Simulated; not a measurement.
# PHS (singlet): correlated methods under varied settings at distance P1–S2 = 2.154 Å, part 2 of 2

Gaussian basis; the settings change from run to run. Earlier steps stand in the parts before.

### Step 7. MRCISD+Q(12,8)/STO-3G

Contents of in.yaml:

```yaml
crystal:
  periodic: [false, false, false]
  atoms:
    - {symbol: P, position_ang: [0.000000, 0.043399, 1.117930]}
    - {symbol: S, position_ang: [0.000000, -0.079900, -1.032538]}
    - {symbol: H, position_ang: [0.000000, 1.208188, -1.506193]}
basis:
  gaussian: {orbitals: STO-3G}
correlation: {method: fic_mrcisd_q, electrons: valence, active_space: {window: {electrons: 12, orbitals: 8}, states: [{multiplicity: 1, weights: [0.5, 1, 0.5]}, {multiplicity: 3, weights: [1]}], root: 1}}
```

The run is started by

```
$ dft run in.yaml --threads 1 --pin off --events-out ev --progress --plain --max-ram 2393MiB
```

The program printed:

```text
Functional definition: HF
  name "HF"
  cite "Fock, Z. Phys. 61, 126 (1930) doi:10.1007/BF01340294"
  parent pbe
  exchange = exact_x
  correlation = 0
308 factors; integrals over basis functions are off by at most 3.6e-8 eV
mean field evaluation 1: about -19879.2909 eV, gradient 7.2e0 eV
mean field evaluation 2: about -19879.3100 eV, gradient 7.2e0 eV
mean field evaluation 4: about -19879.6445 eV, gradient 7.1e-1 eV
mean field evaluation 8: about -19879.6536 eV, gradient 5.8e-3 eV
mean field evaluation 16: about -19878.7731 eV, gradient 5.0e-6 eV
mean field evaluation 32: about -19878.7731 eV, gradient 5.0e-6 eV
mean field -19879.65363301 eV, -730.5637961000 hartree, gradient 6.4e-6 eV, S^2 0.000000; 6 other end points of the search recorded, 0 dependent functions left out; unrestricted orbitals would lower it
reference -19879.65363301 eV, -730.5637961000 hartree; 16, 16 occupied and 3, 3 virtual orbitals, 308 factors
state -19881.08510251 eV, -730.6164016338 hartree
state -19880.77990005 eV, -730.6051856503 hartree
state -19879.70626947 eV, -730.5657304542 hartree
contracted CI cycle   1: correlation 0.00000000 eV, 0.0000000000 hartree, residual 5.00e0 eV
contracted CI cycle   2: correlation -0.68229887 eV, -0.0250740208 hartree, residual 1.24e0 eV
contracted CI cycle   3: correlation -0.72690886 eV, -0.0267134078 hartree, residual 2.77e-1 eV
contracted CI cycle   4: correlation -0.72896635 eV, -0.0267890192 hartree, residual 6.29e-2 eV
contracted CI cycle   5: correlation -0.72909547 eV, -0.0267937645 hartree, residual 2.08e-2 eV
contracted CI cycle   6: correlation -0.72910841 eV, -0.0267942397 hartree, residual 5.05e-3 eV
contracted CI cycle   7: correlation -0.72910904 eV, -0.0267942631 hartree, residual 1.16e-3 eV
state -19881.08510251 eV, -730.6164016338 hartree; corrected -19881.83264213 eV, -730.6438732080 hartree
contracted CI cycle   1: correlation 0.00000000 eV, 0.0000000000 hartree, residual 4.97e0 eV
contracted CI cycle   2: correlation -0.65564832 eV, -0.0240946314 hartree, residual 1.23e0 eV
contracted CI cycle   3: correlation -0.69937146 eV, -0.0257014272 hartree, residual 2.57e-1 eV
contracted CI cycle   4: correlation -0.70110173 eV, -0.0257650133 hartree, residual 5.68e-2 eV
contracted CI cycle   5: correlation -0.70119968 eV, -0.0257686131 hartree, residual 1.74e-2 eV
contracted CI cycle   6: correlation -0.70120895 eV, -0.0257689534 hartree, residual 4.43e-3 eV
contracted CI cycle   7: correlation -0.70120943 eV, -0.0257689714 hartree, residual 9.79e-4 eV
state -19880.77990005 eV, -730.6051856503 hartree; corrected -19881.49654374 eV, -730.6315218201 hartree
contracted CI cycle   1: correlation 0.00000000 eV, 0.0000000000 hartree, residual 4.94e0 eV
contracted CI cycle   2: correlation -0.63728932 eV, -0.0234199505 hartree, residual 1.22e0 eV
contracted CI cycle   3: correlation -0.67959866 eV, -0.0249747900 hartree, residual 2.44e-1 eV
contracted CI cycle   4: correlation -0.68117419 eV, -0.0250326896 hartree, residual 5.64e-2 eV
contracted CI cycle   5: correlation -0.68128920 eV, -0.0250369164 hartree, residual 1.99e-2 eV
contracted CI cycle   6: correlation -0.68130366 eV, -0.0250374477 hartree, residual 5.94e-3 eV
contracted CI cycle   7: correlation -0.68130470 eV, -0.0250374858 hartree, residual 1.56e-3 eV
state -19879.70626947 eV, -730.5657304542 hartree; corrected -19880.40173952 eV, -730.5912885071 hartree
state -19882.32452707 eV, -730.6619496463 hartree
contracted CI cycle   1: correlation 0.00000000 eV, 0.0000000000 hartree, residual 4.95e0 eV
contracted CI cycle   2: correlation -0.64272765 eV, -0.0236198055 hartree, residual 1.23e0 eV
contracted CI cycle   3: correlation -0.68542380 eV, -0.0251888602 hartree, residual 2.45e-1 eV
contracted CI cycle   4: correlation -0.68690760 eV, -0.0252433888 hartree, residual 5.19e-2 eV
contracted CI cycle   5: correlation -0.68698143 eV, -0.0252461017 hartree, residual 1.51e-2 eV
contracted CI cycle   6: correlation -0.68698792 eV, -0.0252463405 hartree, residual 3.83e-3 eV
contracted CI cycle   7: correlation -0.68698828 eV, -0.0252463537 hartree, residual 8.11e-4 eV
state -19882.32452707 eV, -730.6619496463 hartree; corrected -19883.02564586 eV, -730.6877152866 hartree
Total energy: -19881.49654374 eV, -730.6315218201 hartree
```

It took 2 s on 1 thread of Intel Xeon 6975P-C, shared host.

From the report: 400 determinants; active occupations (of the averaged states) 2.00, 2.00, 1.99, 1.98, 1.95, 1.02, 1.01, 0.05.

### Step 8. CCSD(T) on RHF/pcseg-2

Contents of in.yaml:

```yaml
crystal:
  periodic: [false, false, false]
  atoms:
    - {symbol: P, position_ang: [0.000000, 0.043399, 1.117930]}
    - {symbol: S, position_ang: [0.000000, -0.079900, -1.032538]}
    - {symbol: H, position_ang: [0.000000, 1.208188, -1.506193]}
basis:
  gaussian: {orbitals: pcseg-2}
magnetization: {spin_polarized: false}
correlation: {method: ccsd_t, electrons: outside_noble_gas}
```

Launched as before.

The program printed (excerpt; [...] marks lines left out):

```text
Functional definition: HF
  name "HF"
  cite "Fock, Z. Phys. 61, 126 (1930) doi:10.1007/BF01340294"
  parent pbe
[...]
516 factors; integrals over basis functions are off by at most 8.6e-4 eV
[...]
mean field -20103.92056465 eV, -738.8054538239 hartree, gradient 1.4e-6 eV, S^2 0.000000; 6 other end points of the search recorded, 0 dependent functions left out; unrestricted orbitals would lower it
determinant -20103.92056465 eV, -738.8054538239 hartree, with singles and doubles -20112.69577832 eV, -739.1279369785 hartree
determinant -20102.72935595 eV, -738.7616777119 hartree, with singles and doubles -20111.44480604 eV, -739.0819645950 hartree
10 core orbitals not correlated: weight in the atoms' cores, before any rotation towards them, 1.000 or more for the frozen orbitals, at most 0.000 for the correlated occupied ones
reference -20103.92056465 eV, -738.8054538239 hartree; 6, 6 occupied and 66, 66 virtual orbitals, 516 factors
second order -7.72251158 eV of doubles, -0.00000000 eV of singles
cycle   1  -8.70992565 eV  change   -2.7e-1 eV  update   1.9e-2
[...]
cycle  11  -8.73193016 eV  change   -2.7e-6 eV  update   7.7e-6
perturbative correction -0.45575621 eV, -0.0167487317 hartree
Total energy: -20113.10825101 eV, -739.1430950703 hartree
```

It took 1.7 s on 1 thread of Intel Xeon 6975P-C, shared host.

From the report: correlation -9.1877 eV; T1 0.028; largest double amplitude 0.11.

### Step 9. CCSD(T)/cc-pVDZ

Edit in.yaml of step 8 so:

```diff
@@ -7,4 +7,5 @@
 basis:
-  gaussian: {orbitals: pcseg-2}
-magnetization: {spin_polarized: false}
+  gaussian: {orbitals: cc-pVDZ, point_charges: [{charge: -1.00, position_ang: [3.868, -0.094, -0.828]}]}
+magnetization: {spin_polarized: true, initial_magnetization: 0}
+hamiltonian: {xc: {name: PBE}}
 correlation: {method: ccsd_t, electrons: outside_noble_gas}
```

The command is unchanged.

The program printed (excerpt; [...] marks lines left out):

```text
Functional definition: PBE
  name "PBE"
  cite "Perdew, Burke & Ernzerhof, Phys. Rev. Lett. 77, 3865 (1996) doi:10.1103/PhysRevLett.77.3865"
  parent pbe
[...]
432 factors; integrals over basis functions are off by at most 1.4e-3 eV
[...]
mean field -20130.08228181 eV, -739.7668791968 hartree, gradient 6.3e-6 eV, S^2 0.765657; 9 other end points of the search recorded, 0 dependent functions left out
10 core orbitals not correlated: weight in the atoms' cores, before any rotation towards them, 1.000 or more for the frozen orbitals, at most 0.000 for the correlated occupied ones
reference -20103.61268827 eV, -738.7941395757 hartree; 6, 6 occupied and 25, 25 virtual orbitals, 432 factors
second order -6.47609641 eV of doubles, -0.36752650 eV of singles
cycle   1  -6.96923281 eV  change   -1.3e-1 eV  update   1.0e-1
[...]
cycle  16  -7.33135746 eV  change    7.4e-6 eV  update   7.4e-6
perturbative correction -0.31952180 eV, -0.0117422096 hartree
WARN: the results are in doubt because among natural orbitals full CI differs from the method by +0.450 eV
Total energy: -20111.26356753 eV, -739.0753042025 hartree
In doubt: among natural orbitals full CI differs from the method by +0.450 eV
```

Wall time 2 s (1 thread of Intel Xeon 6975P-C, shared host).

From the report: ⟨S²⟩ of the determinant 0.766 (pure singlet: 0.00); correlation -7.6509 eV; T1 0.029; largest double amplitude 0.12. The determinant is far from a pure spin state, so its energy mixes those of several spin states (harmless only where they are near-degenerate, as at dissociation). The orbitals are Kohn-Sham ones, so correlation energy and T1 don't compare with those on Hartree-Fock orbitals. The program marks this result as in doubt; its last lines say why.

### Step 10. BCCD on UHF/STO-3G

Contents of in.yaml:

```yaml
crystal:
  periodic: [false, false, false]
  atoms:
    - {symbol: P, position_ang: [0.000000, 0.043399, 1.117930]}
    - {symbol: S, position_ang: [0.000000, -0.079900, -1.032538]}
    - {symbol: H, position_ang: [0.000000, 1.208188, -1.506193]}
basis:
  gaussian: {orbitals: STO-3G, point_charges: [{charge: 0.50, position_ang: [4.133, -0.656, 0.708]}]}
magnetization: {spin_polarized: true, initial_magnetization: 0}
correlation: {method: bccd, electrons: outside_noble_gas}
scf: {lower_state_search: full}
output: {forces: true}
```

The command is unchanged.

The program printed (excerpt; [...] marks lines left out):

```text
Functional definition: HF
  name "HF"
  cite "Fock, Z. Phys. 61, 126 (1930) doi:10.1007/BF01340294"
  parent pbe
[...]
200 factors; integrals over basis functions are off by at most 2.4e-5 eV
[...]
mean field -19880.76010351 eV, -730.6044581408 hartree, gradient 2.3e-6 eV, S^2 0.985674; 15 other end points of the search recorded, 0 dependent functions left out
determinant -19880.76010351 eV, -730.6044581408 hartree, with singles and doubles -19882.52631037 eV, -730.6693650459 hartree
determinant -19880.74495187 eV, -730.6039013283 hartree, with singles and doubles -19882.56273115 eV, -730.6707034846 hartree
determinant -19880.76010351 eV, -730.6044581408 hartree, with singles and doubles -19882.89035209 eV, -730.6827433320 hartree
determinant -19880.74495187 eV, -730.6039013283 hartree, with singles and doubles -19882.89081052 eV, -730.6827601793 hartree
10 core orbitals not correlated: weight in the atoms' cores, before any rotation towards them, 1.000 or more for the frozen orbitals, at most 0.000 for the correlated occupied ones
reference -19880.76010351 eV, -730.6044581408 hartree; 6, 6 occupied and 3, 3 virtual orbitals, 200 factors
second order -1.02935007 eV of doubles, -0.00000000 eV of singles
cycle   1  -2.12255242 eV  change    7.7e-3 eV  update   2.6e-2
[...]
cycle   5  -2.12145626 eV  change    1.1e-8 eV  update   1.4e-8
WARN: the results are in doubt because among natural orbitals full CI differs from the method by +1.194 eV
[...]
Total energy: -19882.88155977 eV, -730.6824202203 hartree
Atom 0 at     0.000000     0.043399     1.117930 Å, force    -0.040196     0.497169    -0.475499 eV/Å
Atom 1 at     0.000000    -0.079900    -1.032538 Å, force     0.066952    -0.523343    -0.348189 eV/Å
Atom 2 at     0.000000     1.208188    -1.506193 Å, force    -0.030304     0.037312     0.839635 eV/Å
Dipole moment:    -0.027751     0.179840     0.150032 e Å
In doubt: among natural orbitals full CI differs from the method by +1.194 eV
```

It took 0.81 s on 1 thread of Intel Xeon 6975P-C, shared host.

From the report: ⟨S²⟩ of the determinant 0.986 (pure singlet: 0.00); correlation -2.1215 eV; largest double amplitude 0.64. The determinant is far from a pure spin state, so its energy mixes those of several spin states (harmless only where they are near-degenerate, as at dissociation). The program marks this result as in doubt; its last lines say why.

### Step 11. All runs side by side

 † marks a result that the program doubts.

```tsv
level	correlated	functions	energy (eV)	time
BCCD on RHF/cc-pVDZ †	valence	41	-20110.7595	0.51 s
CISD/6-31++G**	valence	52	-20108.6683	0.9 s
MP2 on RHF/STO-3G	outside noble gas	19	-19881.0631	0.15 s
BCCD on RHF/6-31G (beside a point charge)	outside noble gas	28	-20103.9353	0.36 s
MRCISD+Q(12,7)/6-31G (relativity set)	all	28	-20150.4995	2 s
MRCISD+Q(12,8)/STO-3G (excited root 1 of an average)	valence	19	-19881.4965	2 s
CCSD(T) on RHF/pcseg-2	outside noble gas	82	-20113.1083	1.7 s
CCSD(T)/cc-pVDZ (beside a point charge, on PBE orbitals) †	outside noble gas	41	-20111.2636	2 s
BCCD on UHF/STO-3G (beside a point charge) †	outside noble gas	19	-19882.8816	0.81 s
```

### Step 12. Outcome

The summary covers parts 1 to 2.

| quantity | value |
| --- | --- |
| runs | 9 |
| quickest | MP2 on RHF/STO-3G, 0.15 s |
| slowest | MRCISD+Q(12,8)/STO-3G (excited root 1 of an average), 2 s |

What this shows: Total energies in different bases, with other cores or another treatment of relativity can't be set against each other. MRCISD+Q(12,8)/STO-3G (excited root 1 of an average) took 14 times as long as MP2 on RHF/STO-3G; the jobs differ in more than the method.
